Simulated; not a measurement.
# C₃H₅ClS: single points with varied inputs, part 2 of 2

Gaussian basis; the settings change from run to run. Earlier steps stand in the parts before.

## Step 7: wB97/def2-TZVPD

Options: high accuracy.

File in.yaml:

```yaml
crystal:
  periodic: [false, false, false]
  atoms:
    - {symbol: C, position_ang: [-0.778794, -1.018143, 0.162282]}
    - {symbol: C, position_ang: [0.544926, -0.361987, -0.008114]}
    - {symbol: S, position_ang: [1.947727, -1.165185, -0.051675]}
    - {symbol: C, position_ang: [0.563650, 1.137006, -0.073579]}
    - {symbol: Cl, position_ang: [-0.744443, 1.830597, -1.072906]}
    - {symbol: H, position_ang: [-1.359755, -0.515822, 0.943093]}
    - {symbol: H, position_ang: [-0.662361, -2.073582, 0.395859]}
    - {symbol: H, position_ang: [-1.359254, -0.911180, -0.759562]}
    - {symbol: H, position_ang: [0.420855, 1.533232, 0.935906]}
    - {symbol: H, position_ang: [1.510551, 1.493963, -0.468204]}
basis:
  gaussian: {orbitals: def2-TZVPD}
hamiltonian: {xc: {name: wB97}}
accuracy: high
```

Command:

```sh
$ dft run in.yaml --threads 4 --pin off --events-out ev --progress --plain --max-ram 10444MiB
```

The program printed, shortened:

```text
Functional definition: wB97
  name "wB97"
  cite "Chai & Head-Gordon, J. Chem. Phys. 128, 084106 (2008) doi:10.1063/1.2834918"
  cite "Becke, J. Chem. Phys. 107, 8554 (1997) doi:10.1063/1.475007"
[...]
  # The coefficients of nought are those of the uniform gas.
[...]
      + integral(e_c_pw_opposite_spin*poly(b97_u_opposite, 1, cos1, cos2, cos3, cos4))
4018 factors; integrals over basis functions are off by at most 4.1e-9 eV
948 factors; integrals over basis functions are off by at most 2.0e-9 eV
[...]
mean field -26551.26881764 eV, -975.7411319519 hartree, gradient 2.9e-8 eV, S^2 0.000000; 0 other end points of the search recorded, 0 dependent functions left out
reference -26551.26881573 eV, -975.7411318817 hartree; 28, 28 occupied and 220, 220 virtual orbitals, 4018 factors
Total energy: -26551.26881573 eV, -975.7411318817 hartree
```

Wall time 41 s (4 threads of Arm Neoverse V1, shared host); peak memory 2.3 GiB.

## Step 8: wPBEh/def2-TZVPD

Set apart from the defaults: unrestricted orbitals, atoms shaken by 0.15 Å.

File in.yaml:

```yaml
crystal:
  periodic: [false, false, false]
  atoms:
    - {symbol: C, position_ang: [-0.721532, -1.195270, 0.124032]}
    - {symbol: C, position_ang: [0.792955, -0.055894, -0.147830]}
    - {symbol: S, position_ang: [1.715226, -1.163560, -0.269153]}
    - {symbol: C, position_ang: [0.718883, 1.351051, -0.420048]}
    - {symbol: Cl, position_ang: [-0.588500, 1.688317, -1.043580]}
    - {symbol: H, position_ang: [-1.268129, -0.819506, 1.051781]}
    - {symbol: H, position_ang: [-0.575544, -2.166212, 0.331876]}
    - {symbol: H, position_ang: [-1.266938, -1.124016, -0.694532]}
    - {symbol: H, position_ang: [0.086816, 1.389272, 0.805416]}
    - {symbol: H, position_ang: [1.401699, 1.534741, -0.592433]}
basis:
  gaussian: {orbitals: def2-TZVPD}
magnetization: {spin_polarized: true, initial_magnetization: 0}
hamiltonian: {xc: {name: wPBEh}}
```

The command is unchanged.

The program printed, shortened:

```text
Functional definition: wPBEh
  name "wPBEh"
  cite "Heyd, Scuseria & Ernzerhof, J. Chem. Phys. 118, 8207 (2003) doi:10.1063/1.1564060"
  cite "Krukau, Vydrov, Izmaylov & Scuseria, J. Chem. Phys. 125, 224106 (2006) doi:10.1063/1.2404663"
  cite "Heyd & Scuseria, J. Chem. Phys. 120, 7274 (2004) doi:10.1063/1.1668634"
  cite "Ernzerhof & Perdew, J. Chem. Phys. 109, 3313 (1998) doi:10.1063/1.476928"
  cite "Perdew, Burke & Ernzerhof, Phys. Rev. Lett. 77, 3865 (1996) doi:10.1103/PhysRevLett.77.3865"
  parent pbe
[...]
1400 factors; their error is unknown
162 factors; integrals over basis functions are off by at most 3.2e-6 eV
[...]
mean field -26529.47125469 eV, -974.9400862882 hartree, gradient 1.1e-5 eV, S^2 0.000000; 1 other end points of the search recorded, 0 dependent functions left out
reference -26529.47132919 eV, -974.9400890264 hartree; 28, 28 occupied and 220, 220 virtual orbitals, 1400 factors
Total energy: -26529.47132919 eV, -974.9400890264 hartree
```

Wall time 13 s (4 threads of Arm Neoverse V1, shared host); peak memory 1 GiB.

⟨S²⟩ 0.000.

## Step 9: wB97X/cc-pVTZ

This run has charge +1, multiplicity 2, restricted open-shell orbitals, atoms shaken by 0.15 Å, a grid of angular degree 23, the search for lower states set to off.

File in.yaml:

```yaml
crystal:
  periodic: [false, false, false]
  atoms:
    - {symbol: C, position_ang: [-0.999749, -0.896690, 0.024618]}
    - {symbol: C, position_ang: [0.494253, -0.379919, -0.071318]}
    - {symbol: S, position_ang: [1.946198, -1.053950, 0.166147]}
    - {symbol: C, position_ang: [0.787138, 1.197374, 0.006873]}
    - {symbol: Cl, position_ang: [-0.571627, 1.996507, -1.043516]}
    - {symbol: H, position_ang: [-1.520567, -0.680795, 0.900396]}
    - {symbol: H, position_ang: [-0.641273, -2.245821, 0.309665]}
    - {symbol: H, position_ang: [-1.266517, -0.737787, -0.743179]}
    - {symbol: H, position_ang: [0.638970, 1.648717, 0.977826]}
    - {symbol: H, position_ang: [1.535969, 1.543422, -0.194927]}
basis:
  gaussian: {orbitals: cc-pVTZ, final_grid: {core_spheres: 8, valence_spheres: 7, degree: 23}}
total_charge: 1
magnetization: {spin_polarized: false, initial_magnetization: 1}
hamiltonian: {xc: {name: wB97X}}
scf: {lower_state_search: off}
output: {forces: true}
```

Same command.

The program printed, shortened:

```text
Functional definition: wB97X
  name "wB97X"
  cite "Chai & Head-Gordon, J. Chem. Phys. 128, 084106 (2008) doi:10.1063/1.2834918"
  cite "Becke, J. Chem. Phys. 107, 8554 (1997) doi:10.1063/1.475007"
[...]
  # The coefficients of nought are those of the uniform gas.
[...]
      + exact_x_lr(omega)
[...]
      + integral(e_c_pw_opposite_spin*poly(b97_u_opposite, 1, cos1, cos2, cos3, cos4))
[...]
1352 factors; their error is unknown
307 factors; integrals over basis functions are off by at most 1.6e-5 eV
[...]
mean field -26536.34094493 eV, -975.1925427483 hartree, gradient 3.0e-6 eV, S^2 0.750000; 0 other end points of the search recorded, 0 dependent functions left out
[...]
reference -26536.34091463 eV, -975.1925416348 hartree; 28, 27 occupied and 200, 201 virtual orbitals, 1352 factors
Total energy: -26536.34091463 eV, -975.1925416348 hartree
[...]
Atom 1 at     0.494253    -0.379919    -0.071318 Å, force     0.222640     2.600076     2.686223 eV/Å
Atom 2 at     1.946198    -1.053950     0.166147 Å, force    -0.924554    -0.514569    -0.589226 eV/Å
Atom 3 at     0.787138     1.197374     0.006873 Å, force   -17.412292    -5.955485     2.714478 eV/Å
Atom 4 at    -0.571627     1.996507    -1.043516 Å, force     1.681212    -0.805665     0.968095 eV/Å
Atom 5 at    -1.520567    -0.680795     0.900396 Å, force    -0.702845     1.273558     1.190989 eV/Å
Atom 6 at    -0.641273    -2.245821     0.309665 Å, force    -1.868373     4.076033    -1.506436 eV/Å
Atom 7 at    -1.266517    -0.737787    -0.743179 Å, force    -7.701739     3.223606   -18.173661 eV/Å
Atom 8 at     0.638970     1.648717     0.977826 Å, force    -0.783096    -0.799147     0.779714 eV/Å
Atom 9 at     1.535969     1.543422    -0.194927 Å, force    15.239787     5.911703    -5.313640 eV/Å
Dipole moment:     0.465588    -0.742494     0.531777 e Å
Checks for a lower state left out: stability, starts, cluster_reference, orbital_swaps, neighbouring_geometries, increment
```

It took 5.5 s on 4 threads of Arm Neoverse V1, shared host; peak memory 0.8 GiB.

Largest force 22.991 eV/Å.

## Step 10: wB97M-V/pcseg-2

This run has coordinates scaled by 1.12, density fitting with def2-universal-jkfit.

File in.yaml:

```yaml
crystal:
  periodic: [false, false, false]
  atoms:
    - {symbol: C, position_ang: [-0.872249, -1.140320, 0.181755]}
    - {symbol: C, position_ang: [0.610317, -0.405425, -0.009088]}
    - {symbol: S, position_ang: [2.181454, -1.305007, -0.057877]}
    - {symbol: C, position_ang: [0.631288, 1.273447, -0.082408]}
    - {symbol: Cl, position_ang: [-0.833776, 2.050268, -1.201654]}
    - {symbol: H, position_ang: [-1.522926, -0.577720, 1.056264]}
    - {symbol: H, position_ang: [-0.741845, -2.322412, 0.443362]}
    - {symbol: H, position_ang: [-1.522365, -1.020522, -0.850709]}
    - {symbol: H, position_ang: [0.471357, 1.717220, 1.048214]}
    - {symbol: H, position_ang: [1.691817, 1.673239, -0.524389]}
basis:
  gaussian: {orbitals: pcseg-2, fitting: {mean_field: def2-universal-jkfit}}
hamiltonian: {xc: {name: wB97M-V}}
output: {forces: true}
```

The command is unchanged.

The program printed, shortened:

```text
Functional definition: wB97M-V
  name "wB97M-V"
  cite "Mardirossian & Head-Gordon, J. Chem. Phys. 144, 214110 (2016) doi:10.1063/1.4952647"
  cite "Becke, J. Chem. Phys. 107, 8554 (1997) doi:10.1063/1.475007"
  cite "Vydrov & Van Voorhis, J. Chem. Phys. 133, 244103 (2010) doi:10.1063/1.3521275"
  # Of w^i u^j: cxij and so on, Table III.
[...]
  gx(w, u) = 1 - cx + cx01*u + cx10*w
  gss(w, u) = css00 + css04*u^4 + css10*w + css20*w^2 + css43*w^4*u^3
  gos(w, u) = cos00 + cos10*w + (cos20 + cos21*u)*w^2 + (cos60 + cos61*u)*w^6
[...]
      + integral(e_c_pw_mod_opposite_spin*gos(b97_w_opposite, b97_u_opposite)) + vv10(b, c)
571 factors; integrals over basis functions are off by at most 1.2e0 eV
571 factors; integrals over basis functions are off by at most 1.4e-6 eV
[...]
Atom 0 at    -0.872249    -1.140320     0.181755 Å, force    -0.141592     0.172733    -0.159931 eV/Å
Atom 1 at     0.610317    -0.405425    -0.009088 Å, force     1.316060    -0.757225    -0.008344 eV/Å
Atom 2 at     2.181454    -1.305007    -0.057877 Å, force    -4.867352     2.863450     0.153029 eV/Å
Atom 3 at     0.631288     1.273447    -0.082408 Å, force     0.774856    -0.211704     0.737293 eV/Å
Atom 4 at    -0.833776     2.050268    -1.201654 Å, force     2.128428    -1.307561     1.662111 eV/Å
Atom 5 at    -1.522926    -0.577720     1.056264 Å, force     1.861239    -1.403266    -2.259384 eV/Å
Atom 6 at    -0.741845    -2.322412     0.443362 Å, force    -0.182976     3.224634    -0.701884 eV/Å
Atom 7 at    -1.522365    -1.020522    -0.850709 Å, force     1.849148    -0.249045     2.645956 eV/Å
Atom 8 at     0.471357     1.717220     1.048214 Å, force     0.234036    -1.190808    -3.078177 eV/Å
Atom 9 at     1.691817     1.673239    -0.524389 Å, force    -2.971847    -1.141207     1.009332 eV/Å
Dipole moment:    -0.188237     0.015487     0.283084 e Å
```

Run time: 9.5 s. Hardware: 4 threads of Arm Neoverse V1, shared host; peak memory 0.64 GiB.

Largest force 5.649 eV/Å, dipole 1.63 D.

## Step 11: All runs side by side

| level | charge | multiplicity | geometry | functions | energy (eV) | time |
| --- | --- | --- | --- | --- | --- | --- |
| SVWN5/x2c-TZVPPall | 0 | 1 | relaxed | 247 | -26513.666 | 1.9 s |
| wB97X-V/x2c-TZVPPall | 0 | 1 | relaxed | 247 | -26617.334 | 13 s |
| MP2/cc-pVTZ-DK | 0 | 1 | relaxed | 228 | -26585.518 | 44 s |
| HSE06/aug-cc-pVTZ | 0 | 3 | relaxed | 353 | -26537.956 | 92 s |
| B3LYP5/def2-SVPD | 0 | 1 | shaken | 154 | -26528.797 | 2.7 s |
| wB97/def2-TZVPD | 0 | 1 | relaxed | 248 | -26551.269 | 41 s |
| wPBEh/def2-TZVPD | 0 | 1 | shaken | 248 | -26529.471 | 13 s |
| wB97X/cc-pVTZ | 1 | 2 | shaken | 228 | -26536.341 | 5.5 s |
| wB97M-V/pcseg-2 | 0 | 1 | scaled | 228 | -26546.373 | 9.5 s |

## Step 12: Outcome

This closing draws on all 2 parts.

| quantity | value |
| --- | --- |
| runs | 9 |
| quickest | SVWN5/x2c-TZVPPall, 1.9 s |
| slowest | HSE06/aug-cc-pVTZ, 92 s |
| spread of total energies, same state and geometry | 103.7 eV |
| dipole, same state and geometry | 1.31 to 1.53 D |

**Reading.** Run time spans a factor of 48, from SVWN5/x2c-TZVPPall to HSE06/aug-cc-pVTZ. The jobs differ in tasks and options as well as level. The totals spread over 104 eV; they can't be compared across methods or bases. Some of these runs are scalar-relativistic and others not, which shifts the totals of all-electron atoms past neon by eV; core potentials, where a basis has them, take the core out of the total altogether. At the PBE0-D4/def2-TZVP geometry and in the same state, runs without warnings or point charges leave forces up to 0.69 eV/Å (SVWN5/x2c-TZVPPall), against 24.0 eV/Å where the atoms were moved. At that geometry and state the dipole changes by 17 % between the lowest and highest value.
